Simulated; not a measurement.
# CH₂ (triplet): correlated methods under varied settings at scale of all distances = 1.480

Aim: run CH₂ (triplet) at one geometry under a spread of methods and options, and see what each costs and gives.

Method: the settings change from run to run; program: unnamed code, Gaussian basis.

7 further runs of the same task are left out: 4 that didn't finish, 3 set aside as unsound or not needed.

## Step 1: The system

The geometry derives from a PBE0/def2-TZVP stationary point (not a proven minimum). All distances are scaled together.

3 atoms, charge 0, spin multiplicity 3.

Atoms are counted from 1 here; the program's logs count them from 0.

No contacts short enough for the rule that draws bonds.

## Step 2: CASSCF(4,6)/def2-SVP

Contents of in.yaml:

```yaml
crystal:
  periodic: [false, false, false]
  atoms:
    - {symbol: C, position_ang: [0.000000, -0.088159, 0.000000]}
    - {symbol: H, position_ang: [0.000000, 0.525254, -1.474318]}
    - {symbol: H, position_ang: [0.000000, 0.525254, 1.474318]}
basis:
  gaussian: {orbitals: def2-SVP}
magnetization: {spin_polarized: false, initial_magnetization: 2}
hamiltonian: {pseudopotentials: {relativity: scalar}}
correlation: {active_space: {window: {electrons: 4, orbitals: 6}}}
output: {forces: true}
```

Command:

```
$ dft run in.yaml --threads 1 --pin off --events-out ev --progress --plain --max-ram 2393MiB
```

The log of the run:

```text
Functional definition: HF
  name "HF"
  cite "Fock, Z. Phys. 61, 126 (1930) doi:10.1007/BF01340294"
  parent pbe
  exchange = exact_x
  correlation = 0
256 factors; integrals over basis functions are off by at most 2.7e-4 eV
mean field evaluation 1: about -1053.3125 eV, gradient 7.3e0 eV
mean field evaluation 2: about -1053.3131 eV, gradient 7.3e0 eV
mean field evaluation 4: about -1054.0310 eV, gradient 1.5e0 eV
mean field evaluation 8: about -1054.0788 eV, gradient 3.0e-4 eV
mean field -1054.07879195 eV, -38.7366811238 hartree, gradient 1.9e-6 eV, S^2 2.000000; 0 other end points of the search recorded, 0 dependent functions left out
reference -1054.07879195 eV, -38.7366811238 hartree; 5, 3 occupied and 19, 21 virtual orbitals, 256 factors
state -1055.36871309 eV, -38.7840848513 hartree
the calculation of the forces begins
WARN: the results are in doubt because the forces break the atoms' symmetry
Total energy: -1055.36871309 eV, -38.7840848513 hartree
Relativity: scalar
Atom 0 at     0.000000    -0.088159     0.000000 Å, force    -0.000000     3.068423     1.173467 eV/Å
Atom 1 at     0.000000     0.525254    -1.474318 Å, force     0.000000    -1.290092     4.027600 eV/Å
Atom 2 at     0.000000     0.525254     1.474318 Å, force     0.000000    -1.778331    -5.201068 eV/Å
Dipole moment:     0.000000     0.093423    -0.010769 e Å
In doubt: the forces break the atoms' symmetry
```

It took 0.63 s on 1 thread of Arm Neoverse V1, shared host.

From the report: 225 determinants; active occupations 1.92, 1.00, 0.99, 0.08, 0.01, 0.01. Mind the lines of doubt at the end of the log.

## Step 3: BCCD(T) on UHF/aug-cc-pVDZ

Contents of in.yaml:

```yaml
crystal:
  periodic: [false, false, false]
  atoms:
    - {symbol: C, position_ang: [0.000000, -0.088159, 0.000000]}
    - {symbol: H, position_ang: [0.000000, 0.525254, -1.474318]}
    - {symbol: H, position_ang: [0.000000, 0.525254, 1.474318]}
basis:
  gaussian: {orbitals: aug-cc-pVDZ, fitting: {mean_field: def2-universal-jkfit}}
magnetization: {spin_polarized: true, initial_magnetization: 2}
correlation: {method: bccd_t, electrons: valence}
scf: {omitted_lower_state_checks: [cluster_reference]}
```

Same command.

The log of the run, shortened:

```text
Functional definition: HF
  name "HF"
  cite "Fock, Z. Phys. 61, 126 (1930) doi:10.1007/BF01340294"
  parent pbe
[...]
111 factors; integrals over basis functions are off by at most 5.1e-1 eV
[...]
mean field -1054.81983176 eV, -38.7639138347 hartree, gradient 1.6e-6 eV, S^2 2.066930; 6 other end points of the search recorded, 0 dependent functions left out
1 core orbitals not correlated: weight in the atoms' cores, before any rotation towards them, 1.000 or more for the frozen orbitals, at most 0.000 for the correlated occupied ones
reference -1054.81983176 eV, -38.7639138347 hartree; 4, 2 occupied and 36, 38 virtual orbitals, 111 factors
second order -3.00561870 eV of doubles, -0.00000000 eV of singles
cycle   1  -3.54425625 eV  change   -5.4e-1 eV  update   7.3e-2
[...]
cycle  15  -3.91405568 eV  change   -7.6e-7 eV  update   4.0e-6
perturbative correction -0.15225338 eV, -0.0055952084 hartree
Total energy: -1058.88614082 eV, -38.9133479364 hartree
Checks for a lower state left out: cluster_reference
```

Run time: 0.78 s. Hardware: 1 thread of Arm Neoverse V1, shared host.

From the report: ⟨S²⟩ of the determinant 2.067 (pure triplet: 2.00); correlation -4.0663 eV; largest double amplitude 0.06.

## Step 4: CASSCF(2,8)/aug-cc-pVDZ

Contents of in.yaml:

```yaml
crystal:
  periodic: [false, false, false]
  atoms:
    - {symbol: C, position_ang: [0.000000, -0.088159, 0.000000]}
    - {symbol: H, position_ang: [0.000000, 0.525254, -1.474318]}
    - {symbol: H, position_ang: [0.000000, 0.525254, 1.474318]}
basis:
  gaussian: {orbitals: aug-cc-pVDZ}
magnetization: {spin_polarized: false, initial_magnetization: 2}
correlation: {active_space: {window: {electrons: 2, orbitals: 8}, states: [{multiplicity: 3, weights: [1, 0.5, 1, 1]}], root: 2}}
accuracy: high
```

Launched as before.

The log of the run:

```text
Functional definition: HF
  name "HF"
  cite "Fock, Z. Phys. 61, 126 (1930) doi:10.1007/BF01340294"
  parent pbe
  exchange = exact_x
  correlation = 0
744 factors; integrals over basis functions are off by at most 3.1e-9 eV
mean field evaluation 1: about -1053.8574 eV, gradient 7.1e0 eV
mean field evaluation 2: about -1053.8575 eV, gradient 7.1e0 eV
mean field evaluation 4: about -1054.6484 eV, gradient 1.7e0 eV
mean field evaluation 8: about -1054.7161 eV, gradient 1.4e-3 eV
mean field -1054.71606202 eV, -38.7601003669 hartree, gradient 1.5e-8 eV, S^2 2.000000; 0 other end points of the search recorded, 0 dependent functions left out
reference -1054.71606202 eV, -38.7601003669 hartree; 5, 3 occupied and 36, 38 virtual orbitals, 744 factors
state -1054.56984973 eV, -38.7547271644 hartree
state -1051.98345620 eV, -38.6596789552 hartree
state -1050.48106083 eV, -38.6044669440 hartree
state -1049.54884690 eV, -38.5702087138 hartree
Total energy: -1050.48106083 eV, -38.6044669440 hartree
```

It took 2 s on 1 thread of Arm Neoverse V1, shared host.

From the report: 64 determinants; active occupations (of the averaged states) 0.71, 0.56, 0.43, 0.28, 0.01, 0.00, 0.00, 0.00.

## Step 5: CCSD(T) on ROHF/x2c-TZVPPall

Contents of in.yaml:

```yaml
crystal:
  periodic: [false, false, false]
  atoms:
    - {symbol: C, position_ang: [0.000000, -0.088159, 0.000000]}
    - {symbol: H, position_ang: [0.000000, 0.525254, -1.474318]}
    - {symbol: H, position_ang: [0.000000, 0.525254, 1.474318]}
basis:
  gaussian: {orbitals: x2c-TZVPPall}
magnetization: {spin_polarized: false, initial_magnetization: 2}
correlation: {method: ccsd_t, electrons: all}
scf: {lower_state_search: off}
```

Same command.

The log of the run, shortened:

```text
Functional definition: HF
  name "HF"
  cite "Fock, Z. Phys. 61, 126 (1930) doi:10.1007/BF01340294"
  parent pbe
[...]
344 factors; integrals over basis functions are off by at most 1.1e-3 eV
[...]
mean field -1055.27751480 eV, -38.7807333760 hartree, gradient 7.4e-6 eV, S^2 2.000000; 0 other end points of the search recorded, 0 dependent functions left out
reference -1055.27751480 eV, -38.7807333760 hartree; 5, 3 occupied and 54, 56 virtual orbitals, 344 factors
second order -4.03915470 eV of doubles, -0.07120243 eV of singles
cycle   1  -4.57332152 eV  change   -4.6e-1 eV  update   6.7e-2
[...]
cycle  12  -4.87795622 eV  change    1.1e-6 eV  update   5.3e-6
perturbative correction -0.18601340 eV, -0.0068358665 hartree
Total energy: -1060.34148442 eV, -38.9668308273 hartree
Relativity: scalar
Checks for a lower state left out: stability, starts, cluster_reference, orbital_swaps, neighbouring_geometries, increment
```

Run time: 1.2 s. Hardware: 1 thread of Arm Neoverse V1, shared host.

From the report: correlation -5.0640 eV; T1 0.021; largest double amplitude 0.10.

## Step 6: CCSD(T) on ROHF/cc-pVDZ

Contents of in.yaml:

```yaml
crystal:
  periodic: [false, false, false]
  atoms:
    - {symbol: C, position_ang: [0.000000, -0.088159, 0.000000]}
    - {symbol: H, position_ang: [0.000000, 0.525254, -1.474318]}
    - {symbol: H, position_ang: [0.000000, 0.525254, 1.474318]}
basis:
  gaussian: {orbitals: cc-pVDZ, point_charges: [{charge: -1.00, position_ang: [3.929, 0.078, 0.462]}]}
magnetization: {spin_polarized: false, initial_magnetization: 2}
correlation: {method: ccsd_t, electrons: outside_noble_gas, diis_vectors: 1}
accuracy: high
scf: {lower_state_search: light}
output: {forces: true}
```

Same command.

The log of the run, shortened:

```text
Functional definition: HF
  name "HF"
  cite "Fock, Z. Phys. 61, 126 (1930) doi:10.1007/BF01340294"
  parent pbe
[...]
451 factors; integrals over basis functions are off by at most 2.3e-9 eV
[...]
mean field -1054.61720943 eV, -38.7564676012 hartree, gradient 2.6e-8 eV, S^2 2.000000; 1 other end points of the search recorded, 0 dependent functions left out
[...]
determinant -1054.61720943 eV, -38.7564676012 hartree, with singles and doubles -1058.46861239 eV, -38.8980040495 hartree
determinant -1052.15074431 eV, -38.6658266798 hartree, with singles and doubles -1056.10254334 eV, -38.8110526156 hartree
1 core orbitals not correlated: weight in the atoms' cores, before any rotation towards them, 1.000 or more for the frozen orbitals, at most 0.000 for the correlated occupied ones
reference -1054.61720943 eV, -38.7564676012 hartree; 4, 2 occupied and 19, 21 virtual orbitals, 451 factors
second order -2.97300711 eV of doubles, -0.06219881 eV of singles
cycle   1  -3.85159246 eV  change   -1.9e-4 eV  update   9.0e-4
[...]
cycle  37  -3.85194243 eV  change  -1.7e-10 eV  update  5.4e-10
perturbative correction -0.12365022 eV, -0.0045440619 hartree
[...]
Total energy: -1058.59280209 eV, -38.9025679367 hartree
Atom 0 at     0.000000    -0.088159     0.000000 Å, force    -0.115312     2.765540     0.031664 eV/Å
Atom 1 at     0.000000     0.525254    -1.474318 Å, force     0.030153    -1.379233     4.161979 eV/Å
Atom 2 at     0.000000     0.525254     1.474318 Å, force     0.062380    -1.401717    -4.208414 eV/Å
Dipole moment:     0.061723     0.084537     0.030252 e Å
```

Wall time 1.2 s (1 thread of Arm Neoverse V1, shared host).

From the report: correlation -3.9756 eV; T1 0.022; largest double amplitude 0.12.

## Step 7: MP2 on ROHF/6-31++G**

Contents of in.yaml:

```yaml
crystal:
  periodic: [false, false, false]
  atoms:
    - {symbol: C, position_ang: [0.000000, -0.088159, 0.000000]}
    - {symbol: H, position_ang: [0.000000, 0.525254, -1.474318]}
    - {symbol: H, position_ang: [0.000000, 0.525254, 1.474318]}
basis:
  gaussian: {orbitals: "6-31++G**"}
magnetization: {spin_polarized: false, initial_magnetization: 2}
correlation: {method: mp2, electrons: outside_noble_gas}
```

The command is unchanged.

The log of the run, shortened:

```text
Functional definition: HF
  name "HF"
  cite "Fock, Z. Phys. 61, 126 (1930) doi:10.1007/BF01340294"
  parent pbe
[...]
283 factors; integrals over basis functions are off by at most 7.3e-4 eV
[...]
mean field -1054.55029041 eV, -38.7540083726 hartree, gradient 2.1e-6 eV, S^2 2.000000; 0 other end points of the search recorded, 0 dependent functions left out
[...]
1 core orbitals not correlated: weight in the atoms' cores, before any rotation towards them, 1.000 or more for the frozen orbitals, at most 0.000 for the correlated occupied ones
reference -1054.55029041 eV, -38.7540083726 hartree; 4, 2 occupied and 26, 28 virtual orbitals, 283 factors
second order -2.92476358 eV of doubles, -0.06123308 eV of singles
Total energy: -1057.53628706 eV, -38.8637417257 hartree
```

Run time: 0.21 s. Hardware: 1 thread of Arm Neoverse V1, shared host.

## Step 8: BCCD(T) on UHF/cc-pVDZ

Contents of in.yaml:

```yaml
crystal:
  periodic: [false, false, false]
  atoms:
    - {symbol: C, position_ang: [0.000000, -0.088159, 0.000000]}
    - {symbol: H, position_ang: [0.000000, 0.525254, -1.474318]}
    - {symbol: H, position_ang: [0.000000, 0.525254, 1.474318]}
basis:
  gaussian: {orbitals: cc-pVDZ}
magnetization: {spin_polarized: true, initial_magnetization: 2}
correlation: {method: bccd_t, electrons: outside_noble_gas}
scf: {lower_state_search: full}
output: {forces: true}
```

The command is unchanged.

The log of the run, shortened:

```text
Functional definition: HF
  name "HF"
  cite "Fock, Z. Phys. 61, 126 (1930) doi:10.1007/BF01340294"
  parent pbe
[...]
225 factors; integrals over basis functions are off by at most 6.2e-4 eV
[...]
mean field -1054.76814737 eV, -38.7620144682 hartree, gradient 2.9e-6 eV, S^2 2.075209; 11 other end points of the search recorded, 0 dependent functions left out
determinant -1054.76814737 eV, -38.7620144682 hartree, with singles and doubles -1058.51580236 eV, -38.8997382490 hartree
determinant -1052.58029212 eV, -38.6816122708 hartree, with singles and doubles -1055.94163190 eV, -38.8051392292 hartree
1 core orbitals not correlated: weight in the atoms' cores, before any rotation towards them, 1.000 or more for the frozen orbitals, at most 0.000 for the correlated occupied ones
reference -1054.76814737 eV, -38.7620144682 hartree; 4, 2 occupied and 19, 21 virtual orbitals, 225 factors
second order -2.84544173 eV of doubles, -0.00000000 eV of singles
cycle   1  -3.76044028 eV  change   -1.3e-2 eV  update   1.3e-2
[...]
cycle  17  -3.74950969 eV  change   -1.0e-7 eV  update   1.0e-7
perturbative correction -0.12705889 eV, -0.0046693283 hartree
[...]
Total energy: -1058.64471595 eV, -38.9044757362 hartree
Atom 0 at     0.000000    -0.088159     0.000000 Å, force    -0.000000     2.803540     0.000361 eV/Å
Atom 1 at     0.000000     0.525254    -1.474318 Å, force     0.000000    -1.401695     4.184610 eV/Å
Atom 2 at     0.000000     0.525254     1.474318 Å, force    -0.000000    -1.401845    -4.184972 eV/Å
Dipole moment:     0.000000     0.100352     0.000003 e Å
```

Run time: 1 s. Hardware: 1 thread of Arm Neoverse V1, shared host.

From the report: ⟨S²⟩ of the determinant 2.075 (pure triplet: 2.00); correlation -3.8766 eV; largest double amplitude 0.12.

## Step 9: BCCD on UHF/aug-cc-pVDZ

Edit in.yaml of step 8 so:

```diff
@@ -7,6 +7,5 @@
 basis:
-  gaussian: {orbitals: cc-pVDZ}
+  gaussian: {orbitals: aug-cc-pVDZ, fitting: {mean_field: def2-universal-jkfit}}
 magnetization: {spin_polarized: true, initial_magnetization: 2}
-correlation: {method: bccd_t, electrons: outside_noble_gas}
-scf: {lower_state_search: full}
+correlation: {method: bccd, electrons: outside_noble_gas}
 output: {forces: true}
```

The command is unchanged.

The log of the run, shortened:

```text
Functional definition: HF
  name "HF"
  cite "Fock, Z. Phys. 61, 126 (1930) doi:10.1007/BF01340294"
  parent pbe
[...]
111 factors; integrals over basis functions are off by at most 5.1e-1 eV
[...]
mean field -1054.81983176 eV, -38.7639138347 hartree, gradient 1.6e-6 eV, S^2 2.066930; 8 other end points of the search recorded, 0 dependent functions left out
determinant -1054.81983176 eV, -38.7639138347 hartree, with singles and doubles -1058.73698123 eV, -38.9078664227 hartree
determinant -1052.65571716 eV, -38.6843840901 hartree, with singles and doubles -1056.17185386 eV, -38.8135997302 hartree
1 core orbitals not correlated: weight in the atoms' cores, before any rotation towards them, 1.000 or more for the frozen orbitals, at most 0.000 for the correlated occupied ones
reference -1054.81983176 eV, -38.7639138347 hartree; 4, 2 occupied and 36, 38 virtual orbitals, 111 factors
second order -3.00561870 eV of doubles, -0.00000000 eV of singles
cycle   1  -3.90810257 eV  change   -1.2e-1 eV  update   2.7e-2
[...]
cycle  18  -3.91405560 eV  change    6.5e-8 eV  update   9.0e-8
[...]
Total energy: -1058.73388736 eV, -38.9077527250 hartree
Atom 0 at     0.000000    -0.088159     0.000000 Å, force     0.000000     2.885910    -0.000287 eV/Å
Atom 1 at     0.000000     0.525254    -1.474318 Å, force    -0.000000    -1.443014     4.254845 eV/Å
Atom 2 at     0.000000     0.525254     1.474318 Å, force     0.000000    -1.442896    -4.254558 eV/Å
Dipole moment:     0.000000     0.097141    -0.000009 e Å
```

It took 1.4 s on 1 thread of Arm Neoverse V1, shared host.

From the report: ⟨S²⟩ of the determinant 2.067 (pure triplet: 2.00); correlation -3.9141 eV; largest double amplitude 0.06.

## Step 10: CASSCF(2,8)/cc-pVDZ

Contents of in.yaml:

```yaml
crystal:
  periodic: [false, false, false]
  atoms:
    - {symbol: C, position_ang: [0.000000, -0.088159, 0.000000]}
    - {symbol: H, position_ang: [0.000000, 0.525254, -1.474318]}
    - {symbol: H, position_ang: [0.000000, 0.525254, 1.474318]}
basis:
  gaussian: {orbitals: cc-pVDZ}
magnetization: {spin_polarized: false, initial_magnetization: 2}
correlation: {active_space: {window: {electrons: 2, orbitals: 8}, states: [{multiplicity: 3, weights: [1, 1, 0.5]}]}}
```

The command is unchanged.

The log of the run:

```text
Functional definition: HF
  name "HF"
  cite "Fock, Z. Phys. 61, 126 (1930) doi:10.1007/BF01340294"
  parent pbe
  exchange = exact_x
  correlation = 0
417 factors; integrals over basis functions are off by at most 1.9e-7 eV
mean field evaluation 1: about -1053.9323 eV, gradient 7.2e0 eV
mean field evaluation 2: about -1053.9326 eV, gradient 7.2e0 eV
mean field evaluation 4: about -1054.6204 eV, gradient 1.5e0 eV
mean field evaluation 8: about -1054.6735 eV, gradient 5.6e-4 eV
mean field -1054.67348749 eV, -38.7585357820 hartree, gradient 2.4e-6 eV, S^2 2.000000; 0 other end points of the search recorded, 0 dependent functions left out
reference -1054.67348749 eV, -38.7585357820 hartree; 5, 3 occupied and 19, 21 virtual orbitals, 417 factors
state -1054.58240268 eV, -38.7551884770 hartree
state -1051.91021279 eV, -38.6569873097 hartree
state -1050.35861222 eV, -38.5999670406 hartree
Total energy: -1052.66876863 eV, -38.6848637228 hartree
```

Run time: 1.4 s. Hardware: 1 thread of Arm Neoverse V1, shared host.

From the report: 64 determinants; active occupations (of the averaged states) 0.80, 0.60, 0.60, 0.00, 0.00, 0.00, 0.00, 0.00.

## Step 11: The runs in one table

Where basis and cores are those of an earlier FCI/cc-pVDZ run (-1058.6898 eV), and the state is the same kind, the miss against it is given. † marks a result that the program doubts.

| level | correlated | functions | energy (eV) | from FCI (meV) | time |
| --- | --- | --- | --- | --- | --- |
| CASSCF(4,6)/def2-SVP (relativity set) † |  | 24 | -1055.3687 |  | 0.63 s |
| BCCD(T) on UHF/aug-cc-pVDZ | valence | 41 | -1058.8861 |  | 0.78 s |
| CASSCF(2,8)/aug-cc-pVDZ (excited root 2 of an average) |  | 41 | -1050.4811 |  | 2 s |
| CCSD(T) on ROHF/x2c-TZVPPall | all | 59 | -1060.3415 |  | 1.2 s |
| CCSD(T) on ROHF/cc-pVDZ (beside a point charge) | outside noble gas | 24 | -1058.5928 |  | 1.2 s |
| MP2 on ROHF/6-31++G** | outside noble gas | 31 | -1057.5363 |  | 0.21 s |
| BCCD(T) on UHF/cc-pVDZ | outside noble gas | 24 | -1058.6447 | 45.1 | 1 s |
| BCCD on UHF/aug-cc-pVDZ | outside noble gas | 41 | -1058.7339 |  | 1.4 s |
| CASSCF(2,8)/cc-pVDZ (mean of several states) |  | 24 | -1052.6688 |  | 1.4 s |

## Step 12: Outcome

| quantity | value |
| --- | --- |
| runs | 9 |
| quickest | MP2 on ROHF/6-31++G**, 0.21 s |
| slowest | CASSCF(2,8)/aug-cc-pVDZ (excited root 2 of an average), 2 s |

In words: Total energies in different bases, with other cores or another treatment of relativity can't be set against each other. CASSCF(2,8)/aug-cc-pVDZ (excited root 2 of an average) took 9 times as long as MP2 on ROHF/6-31++G**; the jobs differ in more than the method.
